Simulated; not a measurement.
In the unnamed program at the PBE level (PAW), Pb in the fcc (Cu type) structure (Fm-3m) relaxes to a = 5.041 Å. Pb has 12 nearest neighbours from 3.56 Å (cuboctahedral).

Electronic character: metallic (no gap).

Measured, for comparison: a (Å) 4.902 [static lattice; 0 K; as given in Gábor I. Csonka, John P. Perdew, Adrienn Ruzsinszky et al., Physical Review B (2009), arXiv:0903.4037] against 5.041. The calculation is for a static lattice.

The cell was relaxed with PBE under the symmetry of its start. Scalar-relativistic: spin–orbit coupling is off unless named, which matters more the heavier the elements.

Potentials: the earlier of the program's two PAW sets.
